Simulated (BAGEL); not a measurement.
# HF/def2-TZVP (density fitting with qzvpp-jkfit) run of CH4O (methanol)

Aim: the vertical ionisation energy of CH4O (methanol) at HF/def2-TZVP (density fitting with qzvpp-jkfit), from 2 runs. 

Program for the calculation: BAGEL 1.2.2.

16 further runs of the same task are left out: 16 set aside as unsound or not needed.

**What was measured.**

From NIST CCCBDB, for the gas: vertical ionisation energy 10.96 eV; dipole moment 1.7 D.

The results are compared with them further down.

### 1 Starting point

CH4O: 6 atoms, total charge 0, spin state singlet. SMILES: `CO`. The shape is that of a PBE0-D4/def2-TZVP optimisation.

Bond lengths: C1–O2 1.409 Å, C1–H3 1.090 Å, C1–H4 1.097 Å, C1–H5 1.097 Å, O2–H6 0.959 Å. Angles: C1–O2–H6 108.5°, O2–C1–H3 107.0°, O2–C1–H4 112.4°, O2–C1–H5 112.4°, H3–C1–H4 108.1°, H3–C1–H5 108.1°, H4–C1–H5 108.6°.

### 2 A single-point energy at HF/def2-TZVP (density fitting with qzvpp-jkfit)

Contents of job.json:

```json
{ "bagel": [

{
  "title": "molecule",
  "basis": "def2-tzvp.json",
  "df_basis": "qzvpp-jkfit",
  "angstrom": true,
  "geometry": [
    { "atom": "C", "xyz": [   -0.088400,   -0.207400,   -0.275700 ] },
    { "atom": "O", "xyz": [   -0.165000,    0.316500,    1.030100 ] },
    { "atom": "H", "xyz": [   -0.864700,   -0.968400,   -0.360900 ] },
    { "atom": "H", "xyz": [    0.878800,   -0.683600,   -0.479200 ] },
    { "atom": "H", "xyz": [   -0.272700,    0.554400,   -1.043400 ] },
    { "atom": "H", "xyz": [    0.512100,    0.988500,    1.129100 ] }
  ]
},
{ "title": "hf" },
{ "title": "print", "file": "orbitals.molden", "orbitals": true }

]}
```

The basis set def2-TZVP is read from a file made from the Basis Set Exchange's data (not shown).

Run with:

```bash
$ BAGEL_NUM_THREADS=1 BAGEL job.json > job.out
```

The log of the run:

```text
* using 1 threads per process

  ===============================================================
  ===============================================================

  *** Geometry ***

  { "atom" : "C", "xyz" : [     -0.167052,     -0.391929,     -0.520997 ] },
  { "atom" : "O", "xyz" : [     -0.311805,      0.598098,      1.946607 ] },
  { "atom" : "H", "xyz" : [     -1.634046,     -1.830011,     -0.682002 ] },
  { "atom" : "H", "xyz" : [      1.660691,     -1.291817,     -0.905557 ] },
  { "atom" : "H", "xyz" : [     -0.515328,      1.047664,     -1.971740 ] },
  { "atom" : "H", "xyz" : [      0.967729,      1.867994,      2.133690 ] },

  Number of auxiliary basis functions:      224

  Since a DF basis is specified, we compute 2- and 3-index integrals:
    o Being stored without compression. Storage requirement is 0.013 GB

  Number of basis functions:       86
  Number of electrons      :       18

    * METHOD: MOLECULE                             0.05

  *** RHF ***

  === Nuclear Repulsion ===
    40.4580026066

      * DIIS with orbital gradients will be used.

  === RHF iteration (def2-tzvp.json) ===
      0       -114.91221362          0.02828344           0.01
      1       -115.02750740          0.01742682           0.01
      2       -115.09099582          0.00220423           0.01
      3       -115.09226998          0.00062640           0.01
      4       -115.09236292          0.00012449           0.01
      5       -115.09236871          0.00002483           0.01
      6       -115.09236904          0.00000526           0.01
      7       -115.09236906          0.00000146           0.01
      8       -115.09236906          0.00000059           0.01
      9       -115.09236906          0.00000014           0.01
     10       -115.09236906          0.00000005           0.01
     11       -115.09236906          0.00000001           0.01
     12       -115.09236906          0.00000000           0.01
    * SCF iteration converged.

    * Permanent dipole moment:
           (   -0.471283,    -0.212272,     0.491549) a.u.

    * METHOD: HF                                   0.18

    * METHOD: PRINT                                0.01

  ===============================================================
```

Wall time 0.42 s (1 thread of Arm Neoverse V2, shared host).

### 3 The doublet cation, same level

Contents of calc.json:

```json
{ "bagel": [

{
  "title": "molecule",
  "basis": "def2-tzvp.json",
  "df_basis": "qzvpp-jkfit",
  "angstrom": "true",
  "geometry": [
    { "atom": "C", "xyz": [      -0.088400,      -0.207400,      -0.275700 ] },
    { "atom": "O", "xyz": [      -0.165000,       0.316500,       1.030100 ] },
    { "atom": "H", "xyz": [      -0.864700,      -0.968400,      -0.360900 ] },
    { "atom": "H", "xyz": [       0.878800,      -0.683600,      -0.479200 ] },
    { "atom": "H", "xyz": [      -0.272700,       0.554400,      -1.043400 ] },
    { "atom": "H", "xyz": [       0.512100,       0.988500,       1.129100 ] }
  ]
},

{
  "title": "uhf",
  "charge": 1,
  "nopen": 1
},

{
  "title": "print",
  "file": "orbitals.molden",
  "orbitals": "true"
}

]}
```

The basis set def2-TZVP is read from a file made from the Basis Set Exchange's data (not shown).

Run with:

```bash
$ BAGEL_NUM_THREADS=1 BAGEL calc.json > calc.out
```

The log of the run:

```text
* using 1 threads per process

  ===============================================================
  ===============================================================

  *** Geometry ***

  { "atom" : "C", "xyz" : [     -0.167052,     -0.391929,     -0.520997 ] },
  { "atom" : "O", "xyz" : [     -0.311805,      0.598098,      1.946607 ] },
  { "atom" : "H", "xyz" : [     -1.634046,     -1.830011,     -0.682002 ] },
  { "atom" : "H", "xyz" : [      1.660691,     -1.291817,     -0.905557 ] },
  { "atom" : "H", "xyz" : [     -0.515328,      1.047664,     -1.971740 ] },
  { "atom" : "H", "xyz" : [      0.967729,      1.867994,      2.133690 ] },

  Number of auxiliary basis functions:      224

  Since a DF basis is specified, we compute 2- and 3-index integrals:
    o Being stored without compression. Storage requirement is 0.013 GB

  Number of basis functions:       86
  Number of electrons      :       18

    * METHOD: MOLECULE                             0.05

  *** Open-shell HF ***

  === Nuclear Repulsion ===
    40.4580026066

      * DIIS with orbital gradients will be used.

  === UHF iteration (def2-tzvp.json) ===
      0       -114.55885906          0.04322721           0.02
      1       -114.64534849          0.03343842           0.02
      2       -114.68221473          0.02210414           0.02
      3       -114.71722202          0.00557690           0.02
      4       -114.72904021          0.00349781           0.02
      5       -114.73578839          0.00114092           0.02
      6       -114.73605946          0.00032905           0.02
      7       -114.73609816          0.00013434           0.02
      8       -114.73610936          0.00007073           0.02
      9       -114.73611497          0.00001605           0.02
     10       -114.73611653          0.00000635           0.02
     11       -114.73611710          0.00000206           0.02
     12       -114.73611715          0.00000065           0.02
     13       -114.73611715          0.00000016           0.02
     14       -114.73611716          0.00000008           0.02
     15       -114.73611716          0.00000004           0.02
     16       -114.73611716          0.00000002           0.02
     17       -114.73611716          0.00000001           0.02
     18       -114.73611716          0.00000001           0.02
    * SCF iteration converged.

    * S^2 (UHF) is 0.7619

    * Permanent dipole moment:
           (   -0.545172,    -0.456874,     0.105935) a.u.

    * METHOD: UHF                                  0.43

    * METHOD: PRINT                                0.01

  ===============================================================
```

Wall time 0.66 s (1 thread of Arm Neoverse V2, shared host).

### 4 Summary of results

At HF/def2-TZVP (density fitting with qzvpp-jkfit):

```
                                          quantity          value
                        singlet CH4O: total energy  -115.09237 Eh
                       singlet CH4O: dipole moment         1.81 D
                         singlet CH4O: HOMO energy      -12.23 eV
                         singlet CH4O: LUMO energy        3.74 eV
                       singlet CH4O: HOMO–LUMO gap       15.97 eV
                      doublet cation: total energy  -114.73612 Eh
                              doublet cation: ⟨S²⟩          0.762
vertical ionisation energy (to the doublet cation)       9.694 eV
```

**Reading.** The vertical ionisation energy comes to 9.69 eV (935 kJ/mol). −ε(HOMO) before ionisation, 12.23 eV, is 2.54 eV above this ionisation energy. The measured vertical value is 10.96 eV (NIST CCCBDB): this level is 1.27 eV (12 %) too low. At HF/def2-TZVP: Experiment gives 1.70 D for the dipole moment (NIST CCCBDB), so the computed value is 0.11 D (7 %) too high.
